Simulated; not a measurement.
# CO2 with CH3F: structure and interaction energy, part 3 of 4

Gaussian basis. The steps go on from the part before.

## Step 16: MP2/def2-QZVPPD

Contents of ab/in.yaml:

```yaml
crystal:
  periodic: [false, false, false]
  atoms:
    - {symbol: O, position_ang: [-1.048620, -0.432671, -1.793233]}
    - {symbol: C, position_ang: [-0.039446, -0.104396, -2.256751]}
    - {symbol: O, position_ang: [0.957944, 0.219060, -2.742247]}
    - {symbol: C, position_ang: [-0.016968, 0.051116, 1.405967]}
    - {symbol: F, position_ang: [0.887374, 0.312394, 0.395039]}
    - {symbol: H, position_ang: [0.401744, -0.713039, 2.063637]}
    - {symbol: H, position_ang: [-0.948286, -0.303683, 0.961196]}
    - {symbol: H, position_ang: [-0.193741, 0.971218, 1.966292]}
basis:
  gaussian: {orbitals: "def2-QZVPPD.json"}
correlation: {method: mp2}
```

Contents of a/in.yaml:

```yaml
crystal:
  periodic: [false, false, false]
  atoms:
    - {symbol: O, position_ang: [-1.048620, -0.432671, -1.793233]}
    - {symbol: C, position_ang: [-0.039446, -0.104396, -2.256751]}
    - {symbol: O, position_ang: [0.957944, 0.219060, -2.742247]}
basis:
  gaussian:
    orbitals: "def2-QZVPPD.json"
    ghost_atoms:
      - {symbol: C, position_ang: [-0.016968, 0.051116, 1.405967]}
      - {symbol: F, position_ang: [0.887374, 0.312394, 0.395039]}
      - {symbol: H, position_ang: [0.401744, -0.713039, 2.063637]}
      - {symbol: H, position_ang: [-0.948286, -0.303683, 0.961196]}
      - {symbol: H, position_ang: [-0.193741, 0.971218, 1.966292]}
correlation: {method: mp2}
```

Contents of b/in.yaml:

```yaml
crystal:
  periodic: [false, false, false]
  atoms:
    - {symbol: C, position_ang: [-0.016968, 0.051116, 1.405967]}
    - {symbol: F, position_ang: [0.887374, 0.312394, 0.395039]}
    - {symbol: H, position_ang: [0.401744, -0.713039, 2.063637]}
    - {symbol: H, position_ang: [-0.948286, -0.303683, 0.961196]}
    - {symbol: H, position_ang: [-0.193741, 0.971218, 1.966292]}
basis:
  gaussian:
    orbitals: "def2-QZVPPD.json"
    ghost_atoms:
      - {symbol: O, position_ang: [-1.048620, -0.432671, -1.793233]}
      - {symbol: C, position_ang: [-0.039446, -0.104396, -2.256751]}
      - {symbol: O, position_ang: [0.957944, 0.219060, -2.742247]}
correlation: {method: mp2}
```

Each run has its own folder and the same command.

Command:

```bash
$ dft run in.yaml --threads 4 --pin off --events-out ev --progress --plain --max-ram 9574MiB
```

ab printed, shortened:

```text
Functional definition: HF
  name "HF"
  cite "Fock, Z. Phys. 61, 126 (1930) doi:10.1007/BF01340294"
  parent pbe
[...]
2502 factors; integrals over basis functions are off by at most 7.9e-4 eV
[...]
mean field -8893.65253925 eV, -326.8357024832 hartree, gradient 1.1e-6 eV, S^2 0.000000; 0 other end points of the search recorded, 0 dependent functions left out
5 core orbitals not correlated: weight in the atoms' cores, before any rotation towards them, 1.000 or more for the frozen orbitals, at most 0.000 for the correlated occupied ones
reference -8893.65253925 eV, -326.8357024832 hartree; 15, 15 occupied and 403, 403 virtual orbitals, 2502 factors
second order -30.33423484 eV of doubles, -0.00000000 eV of singles
Total energy: -8923.98677409 eV, -327.9504650524 hartree
```

Log of a, shortened:

```text
[... 4 set-up lines as earlier in the session ...]
[...]
2498 factors; integrals over basis functions are off by at most 8.0e-4 eV
[...]
mean field -5108.26035728 eV, -187.7251056269 hartree, gradient 9.4e-7 eV, S^2 0.000000; 0 other end points of the search recorded, 0 dependent functions left out
3 core orbitals not correlated: weight in the atoms' cores, before any rotation towards them, 1.000 or more for the frozen orbitals, at most 0.000 for the correlated occupied ones
reference -5108.26035728 eV, -187.7251056269 hartree; 8, 8 occupied and 412, 412 virtual orbitals, 2498 factors
second order -17.52260543 eV of doubles, -0.00000000 eV of singles
Total energy: -5125.78296271 eV, -188.3690494993 hartree
```

Output in b, shortened:

```text
[... 4 set-up lines as earlier in the session ...]
[...]
2502 factors; integrals over basis functions are off by at most 7.9e-4 eV
[...]
mean field -3785.34731379 eV, -139.1089479813 hartree, gradient 1.6e-6 eV, S^2 0.000000; 0 other end points of the search recorded, 0 dependent functions left out
2 core orbitals not correlated: weight in the atoms' cores, before any rotation towards them, 1.000 or more for the frozen orbitals, at most 0.000 for the correlated occupied ones
reference -3785.34731379 eV, -139.1089479813 hartree; 7, 7 occupied and 414, 414 virtual orbitals, 2502 factors
second order -12.76550531 eV of doubles, -0.00000000 eV of singles
Total energy: -3798.11281910 eV, -139.5780716485 hartree
```

Times: 16 s (ab), 13 s (a), 12 s (b) on 4 threads of Arm Neoverse V1, shared host; peak memory 2.1 GiB.

E(ab) − E(a) − E(b) = -91 meV.

## Step 17: Hartree-Fock/STO-3G

ab/in.yaml, as its differences from that of step 16:

```diff
@@ -12,3 +12,3 @@
 basis:
-  gaussian: {orbitals: "def2-QZVPPD.json"}
-correlation: {method: mp2}
+  gaussian: {orbitals: STO-3G}
+hamiltonian: {xc: hf}
```

a/in.yaml, as its differences from that of step 16:

```diff
@@ -8,3 +8,3 @@
   gaussian:
-    orbitals: "def2-QZVPPD.json"
+    orbitals: STO-3G
     ghost_atoms:
@@ -15,2 +15,2 @@
       - {symbol: H, position_ang: [-0.193741, 0.971218, 1.966292]}
-correlation: {method: mp2}
+hamiltonian: {xc: hf}
```

b/in.yaml, as its differences from that of step 16:

```diff
@@ -10,3 +10,3 @@
   gaussian:
-    orbitals: "def2-QZVPPD.json"
+    orbitals: STO-3G
     ghost_atoms:
@@ -15,2 +15,2 @@
       - {symbol: O, position_ang: [0.957944, 0.219060, -2.742247]}
-correlation: {method: mp2}
+hamiltonian: {xc: hf}
```

The same command starts each run, in its folder.

Command:

```bash
$ dft run in.yaml --threads 4 --pin off --events-out ev --progress --plain --max-ram 9574MiB
```

Output in ab, shortened:

```text
[... 4 set-up lines as earlier in the session ...]
[...]
399 factors; integrals over basis functions are off by at most 3.0e-5 eV
[...]
mean field -8768.42629356 eV, -322.2337228356 hartree, gradient 1.3e-5 eV, S^2 0.000000; 0 other end points of the search recorded, 0 dependent functions left out
reference -8768.42629356 eV, -322.2337228356 hartree; 20, 20 occupied and 8, 8 virtual orbitals, 399 factors
Total energy: -8768.42629356 eV, -322.2337228356 hartree
```

a printed, shortened:

```text
[... 4 set-up lines as earlier in the session ...]
[...]
340 factors; integrals over basis functions are off by at most 2.7e-3 eV
[...]
mean field -5035.84936812 eV, -185.0640508570 hartree, gradient 2.6e-5 eV, S^2 0.000000; 0 other end points of the search recorded, 0 dependent functions left out
reference -5035.84936812 eV, -185.0640508570 hartree; 11, 11 occupied and 17, 17 virtual orbitals, 340 factors
Total energy: -5035.84936812 eV, -185.0640508570 hartree
```

Log of b, shortened:

```text
[... 4 set-up lines as earlier in the session ...]
[...]
326 factors; integrals over basis functions are off by at most 1.4e-3 eV
[...]
mean field -3732.55378677 eV, -137.1688216480 hartree, gradient 6.9e-6 eV, S^2 0.000000; 0 other end points of the search recorded, 0 dependent functions left out
reference -3732.55378677 eV, -137.1688216480 hartree; 9, 9 occupied and 19, 19 virtual orbitals, 326 factors
Total energy: -3732.55378677 eV, -137.1688216480 hartree
```

Wall times: 0.1 s (ab), 0.1 s (a), 0.1 s (b) on 4 threads of Arm Neoverse V1, shared host.

E(ab) − E(a) − E(b) = -23 meV.

## Step 18: PBE-D4/STO-3G

The same edit goes into each in.yaml of step 17 (ab, a, b):

```diff
-hamiltonian: {xc: hf}
+hamiltonian: {xc: pbe, dispersion: d4}
```

Each run has its own folder and the same command.

Command:

```bash
$ dft run in.yaml --threads 4 --pin off --events-out ev --progress --plain --max-ram 9574MiB
```

Log of ab, shortened:

```text
[... 4 set-up lines as earlier in the session ...]
[...]
399 factors; integrals over basis functions are off by at most 3.0e-5 eV
[...]
mean field -8801.22731387 eV, -323.4391380985 hartree, gradient 6.6e-5 eV, S^2 0.000000; 0 other end points of the search recorded, 0 dependent functions left out
reference -8801.22733037 eV, -323.4391387051 hartree; 20, 20 occupied and 8, 8 virtual orbitals, 399 factors
Total energy: -8801.31808703 eV, -323.4424739507 hartree
```

Output in a, shortened:

```text
[... 4 set-up lines as earlier in the session ...]
[...]
340 factors; integrals over basis functions are off by at most 2.7e-3 eV
[...]
mean field -5055.77804171 eV, -185.7964161033 hartree, gradient 1.2e-5 eV, S^2 0.000000; 0 other end points of the search recorded, 0 dependent functions left out
reference -5055.77805075 eV, -185.7964164357 hartree; 11, 11 occupied and 17, 17 virtual orbitals, 340 factors
Total energy: -5055.80479237 eV, -185.7973991721 hartree
```

Output in b, shortened:

```text
[... 4 set-up lines as earlier in the session ...]
[...]
326 factors; integrals over basis functions are off by at most 1.4e-3 eV
[...]
mean field -3745.41628631 eV, -137.6415097876 hartree, gradient 1.4e-5 eV, S^2 0.000000; 0 other end points of the search recorded, 0 dependent functions left out
reference -3745.41630164 eV, -137.6415103508 hartree; 9, 9 occupied and 19, 19 virtual orbitals, 326 factors
Total energy: -3745.44491456 eV, -137.6425618563 hartree
```

Wall times: 0.3 s (ab), 0.25 s (a), 0.25 s (b) on 4 threads of Arm Neoverse V1, shared host.

Interaction energy, ab − a − b: -68 meV.

## Step 19: B3LYP-D4/6-31G

ab/in.yaml, as its differences from that of step 18:

```diff
@@ -12,3 +12,3 @@
 basis:
-  gaussian: {orbitals: STO-3G}
-hamiltonian: {xc: pbe, dispersion: d4}
+  gaussian: {orbitals: 6-31G}
+hamiltonian: {xc: {name: B3LYP}, dispersion: d4}
```

a/in.yaml, as its differences from that of step 18:

```diff
@@ -8,3 +8,3 @@
   gaussian:
-    orbitals: STO-3G
+    orbitals: 6-31G
     ghost_atoms:
@@ -15,2 +15,2 @@
       - {symbol: H, position_ang: [-0.193741, 0.971218, 1.966292]}
-hamiltonian: {xc: pbe, dispersion: d4}
+hamiltonian: {xc: {name: B3LYP}, dispersion: d4}
```

b/in.yaml, as its differences from that of step 18:

```diff
@@ -10,3 +10,3 @@
   gaussian:
-    orbitals: STO-3G
+    orbitals: 6-31G
     ghost_atoms:
@@ -15,2 +15,2 @@
       - {symbol: O, position_ang: [0.957944, 0.219060, -2.742247]}
-hamiltonian: {xc: pbe, dispersion: d4}
+hamiltonian: {xc: {name: B3LYP}, dispersion: d4}
```

Each run has its own folder and the same command.

Command:

```bash
$ dft run in.yaml --threads 4 --pin off --events-out ev --progress --plain --max-ram 9574MiB
```

Output in ab, shortened:

```text
[... 6 set-up lines as earlier in the session ...]
[...]
575 factors; integrals over basis functions are off by at most 2.1e-4 eV
[...]
mean field -8930.96381458 eV, -328.2068665611 hartree, gradient 1.3e-5 eV, S^2 0.000000; 0 other end points of the search recorded, 0 dependent functions left out
reference -8930.96397620 eV, -328.2068725005 hartree; 20, 20 occupied and 31, 31 virtual orbitals, 575 factors
Total energy: -8931.10613404 eV, -328.2120967047 hartree
```

Output in a, shortened:

```text
[... 6 set-up lines as earlier in the session ...]
[...]
511 factors; integrals over basis functions are off by at most 9.2e-4 eV
[...]
mean field -5129.27211571 eV, -188.4972735069 hartree, gradient 3.9e-5 eV, S^2 0.000000; 0 other end points of the search recorded, 0 dependent functions left out
reference -5129.27224449 eV, -188.4972782395 hartree; 11, 11 occupied and 40, 40 virtual orbitals, 511 factors
Total energy: -5129.31563654 eV, -188.4988728678 hartree
```

b printed, shortened:

```text
[... 6 set-up lines as earlier in the session ...]
[...]
491 factors; integrals over basis functions are off by at most 1.3e-3 eV
[...]
mean field -3801.61621445 eV, -139.7068190530 hartree, gradient 1.4e-5 eV, S^2 0.000000; 0 other end points of the search recorded, 0 dependent functions left out
reference -3801.61636406 eV, -139.7068245512 hartree; 9, 9 occupied and 42, 42 virtual orbitals, 491 factors
Total energy: -3801.66208019 eV, -139.7085045879 hartree
```

Wall times: 0.55 s (ab), 0.4 s (a), 0.35 s (b) on 4 threads of Arm Neoverse V1, shared host.

E(ab) − E(a) − E(b) = -128 meV.

## Step 20: SPW92/def2-SVP

ab/in.yaml, as its differences from that of step 19:

```diff
@@ -12,3 +12,3 @@
 basis:
-  gaussian: {orbitals: 6-31G}
-hamiltonian: {xc: {name: B3LYP}, dispersion: d4}
+  gaussian: {orbitals: def2-SVP}
+hamiltonian: {xc: lda}
```

a/in.yaml, as its differences from that of step 19:

```diff
@@ -8,3 +8,3 @@
   gaussian:
-    orbitals: 6-31G
+    orbitals: def2-SVP
     ghost_atoms:
@@ -15,2 +15,2 @@
       - {symbol: H, position_ang: [-0.193741, 0.971218, 1.966292]}
-hamiltonian: {xc: {name: B3LYP}, dispersion: d4}
+hamiltonian: {xc: lda}
```

b/in.yaml, as its differences from that of step 19:

```diff
@@ -10,3 +10,3 @@
   gaussian:
-    orbitals: 6-31G
+    orbitals: def2-SVP
     ghost_atoms:
@@ -15,2 +15,2 @@
       - {symbol: O, position_ang: [0.957944, 0.219060, -2.742247]}
-hamiltonian: {xc: {name: B3LYP}, dispersion: d4}
+hamiltonian: {xc: lda}
```

One command serves all of them, each in its own folder.

Command:

```bash
$ dft run in.yaml --threads 4 --pin off --events-out ev --progress --plain --max-ram 9574MiB
```

Output in ab, shortened:

```text
Functional definition: SPW92
  name "SPW92"
  cite "Dirac, Proc. Camb. Phil. Soc. 26, 376 (1930) doi:10.1017/S0305004100016108"
  cite "Slater, Phys. Rev. 81, 385 (1951) doi:10.1103/PhysRev.81.385"
  cite "Perdew & Wang, Phys. Rev. B 45, 13244 (1992) doi:10.1103/PhysRevB.45.13244"
[...]
924 factors; their error is unknown
[...]
mean field -8861.24930698 eV, -325.6449056609 hartree, gradient 6.1e-5 eV, S^2 0.000000; 0 other end points of the search recorded, 0 dependent functions left out
reference -8861.24933009 eV, -325.6449065105 hartree; 20, 20 occupied and 65, 65 virtual orbitals, 924 factors
Total energy: -8861.24933009 eV, -325.6449065105 hartree
```

Output in a, shortened:

```text
[... 5 set-up lines as earlier in the session ...]
[...]
776 factors; their error is unknown
[...]
mean field -5089.64093981 eV, -187.0408546556 hartree, gradient 7.0e-5 eV, S^2 0.000000; 0 other end points of the search recorded, 0 dependent functions left out
reference -5089.64095845 eV, -187.0408553405 hartree; 11, 11 occupied and 74, 74 virtual orbitals, 776 factors
Total energy: -5089.64095845 eV, -187.0408553405 hartree
```

b printed, shortened:

```text
[... 5 set-up lines as earlier in the session ...]
[...]
792 factors; their error is unknown
[...]
mean field -3771.47499171 eV, -138.5991495477 hartree, gradient 2.4e-5 eV, S^2 0.000000; 0 other end points of the search recorded, 0 dependent functions left out
reference -3771.47501680 eV, -138.5991504697 hartree; 9, 9 occupied and 76, 76 virtual orbitals, 792 factors
Total energy: -3771.47501680 eV, -138.5991504697 hartree
```

Wall times: 0.35 s (ab), 0.3 s (a), 0.3 s (b) on 4 threads of Arm Neoverse V1, shared host.

Interaction energy, ab − a − b: -133 meV.

## Step 21: PBE-D4/def2-SVP

Each input of step 20 (ab, a, b) changes in the same lines:

```diff
-hamiltonian: {xc: lda}
+hamiltonian: {xc: pbe, dispersion: d4}
```

Each run has its own folder and the same command.

Command:

```bash
$ dft run in.yaml --threads 4 --pin off --events-out ev --progress --plain --max-ram 9574MiB
```

Output in ab, shortened:

```text
[... 4 set-up lines as earlier in the session ...]
[...]
924 factors; their error is unknown
[...]
mean field -8918.07501323 eV, -327.7332118479 hartree, gradient 2.6e-5 eV, S^2 0.000000; 0 other end points of the search recorded, 0 dependent functions left out
reference -8918.07503797 eV, -327.7332127570 hartree; 20, 20 occupied and 65, 65 virtual orbitals, 924 factors
Total energy: -8918.16579463 eV, -327.7365480026 hartree
```

Output in a, shortened:

```text
[... 4 set-up lines as earlier in the session ...]
[...]
776 factors; their error is unknown
[...]
mean field -5122.71149396 eV, -188.2561751046 hartree, gradient 8.0e-5 eV, S^2 0.000000; 0 other end points of the search recorded, 0 dependent functions left out
reference -5122.71151377 eV, -188.2561758326 hartree; 11, 11 occupied and 74, 74 virtual orbitals, 776 factors
Total energy: -5122.73825539 eV, -188.2571585690 hartree
```

Log of b, shortened:

```text
[... 4 set-up lines as earlier in the session ...]
[...]
792 factors; their error is unknown
[...]
mean field -3795.30721573 eV, -139.4749676263 hartree, gradient 2.5e-5 eV, S^2 0.000000; 0 other end points of the search recorded, 0 dependent functions left out
reference -3795.30724253 eV, -139.4749686114 hartree; 9, 9 occupied and 76, 76 virtual orbitals, 792 factors
Total energy: -3795.33585545 eV, -139.4760201169 hartree
```

Times: 0.5 s (ab), 0.4 s (a), 0.4 s (b) on 4 threads of Arm Neoverse V1, shared host.

Interaction energy, ab − a − b: -92 meV.

## Step 22: PBE0-D4/def2-SVP

The same edit goes into each in.yaml of step 21 (ab, a, b):

```diff
-hamiltonian: {xc: pbe, dispersion: d4}
+hamiltonian: {xc: pbe0, dispersion: d4}
```

One command serves all of them, each in its own folder.

Command:

```bash
$ dft run in.yaml --threads 4 --pin off --events-out ev --progress --plain --max-ram 9574MiB
```

Output in ab, shortened:

```text
[... 5 set-up lines as earlier in the session ...]
[...]
924 factors; their error is unknown
[...]
mean field -8918.02933796 eV, -327.7315333128 hartree, gradient 1.5e-5 eV, S^2 0.000000; 0 other end points of the search recorded, 0 dependent functions left out
reference -8918.02935709 eV, -327.7315340155 hartree; 20, 20 occupied and 65, 65 virtual orbitals, 924 factors
Total energy: -8918.10627415 eV, -327.7343606655 hartree
```

Log of a, shortened:

```text
[... 5 set-up lines as earlier in the session ...]
[...]
776 factors; their error is unknown
[...]
mean field -5122.38570147 eV, -188.2442024513 hartree, gradient 7.4e-5 eV, S^2 0.000000; 0 other end points of the search recorded, 0 dependent functions left out
reference -5122.38571570 eV, -188.2442029742 hartree; 11, 11 occupied and 74, 74 virtual orbitals, 776 factors
Total energy: -5122.40746725 eV, -188.2450023290 hartree
```

Log of b, shortened:

```text
[... 5 set-up lines as earlier in the session ...]
[...]
792 factors; their error is unknown
[...]
mean field -3795.57879837 eV, -139.4849481044 hartree, gradient 8.1e-5 eV, S^2 0.000000; 0 other end points of the search recorded, 0 dependent functions left out
reference -3795.57881908 eV, -139.4849488655 hartree; 9, 9 occupied and 76, 76 virtual orbitals, 792 factors
Total energy: -3795.60187916 eV, -139.4857963080 hartree
```

Wall times: 0.6 s (ab), 0.45 s (a), 0.45 s (b) on 4 threads of Arm Neoverse V1, shared host.

Interaction energy, ab − a − b: -97 meV.

## Step 23: wB97M-V/def2-SVP

The same edit goes into each in.yaml of step 22 (ab, a, b):

```diff
-hamiltonian: {xc: pbe0, dispersion: d4}
+hamiltonian: {xc: {name: wB97M-V}}
```

One command serves all of them, each in its own folder.

Command:

```bash
$ dft run in.yaml --threads 4 --pin off --events-out ev --progress --plain --max-ram 9574MiB
```

Log of ab, shortened:

```text
[... 5 set-up lines as earlier in the session ...]
  # Of w^i u^j: cxij and so on, Table III.
[...]
  gx(w, u) = 1 - cx + cx01*u + cx10*w
[...]
      + integral(e_c_pw_mod_opposite_spin*gos(b97_w_opposite, b97_u_opposite)) + vv10(b, c)
924 factors; their error is unknown
186 factors; integrals over basis functions are off by at most 9.6e-6 eV
[...]
mean field -8924.54347605 eV, -327.9709234719 hartree, gradient 4.0e-5 eV, S^2 0.000000; 0 other end points of the search recorded, 0 dependent functions left out
reference -8924.54350611 eV, -327.9709245768 hartree; 20, 20 occupied and 65, 65 virtual orbitals, 924 factors
Total energy: -8924.54350611 eV, -327.9709245768 hartree
```

Log of a, shortened:

```text
[... 5 set-up lines as earlier in the session ...]
  # Of w^i u^j: cxij and so on, Table III.
[...]
  gx(w, u) = 1 - cx + cx01*u + cx10*w
[...]
      + integral(e_c_pw_mod_opposite_spin*gos(b97_w_opposite, b97_u_opposite)) + vv10(b, c)
776 factors; their error is unknown
174 factors; integrals over basis functions are off by at most 1.8e-5 eV
[...]
mean field -5126.49563793 eV, -188.3952398305 hartree, gradient 2.0e-5 eV, S^2 0.000000; 0 other end points of the search recorded, 0 dependent functions left out
reference -5126.49566151 eV, -188.3952406969 hartree; 11, 11 occupied and 74, 74 virtual orbitals, 776 factors
Total energy: -5126.49566151 eV, -188.3952406969 hartree
```

Log of b, shortened:

```text
[... 5 set-up lines as earlier in the session ...]
  # Of w^i u^j: cxij and so on, Table III.
[...]
  gx(w, u) = 1 - cx + cx01*u + cx10*w
[...]
      + integral(e_c_pw_mod_opposite_spin*gos(b97_w_opposite, b97_u_opposite)) + vv10(b, c)
792 factors; their error is unknown
180 factors; integrals over basis functions are off by at most 3.1e-5 eV
[...]
mean field -3797.94541621 eV, -139.5719197058 hartree, gradient 2.5e-5 eV, S^2 0.000000; 0 other end points of the search recorded, 0 dependent functions left out
reference -3797.94544857 eV, -139.5719208950 hartree; 9, 9 occupied and 76, 76 virtual orbitals, 792 factors
Total energy: -3797.94544857 eV, -139.5719208950 hartree
```

Times: 2.4 s (ab), 2.1 s (a), 2 s (b) on 4 threads of Arm Neoverse V1, shared host.

Interaction energy, ab − a − b: -102 meV.

(Part 3 of 4 ends here.)
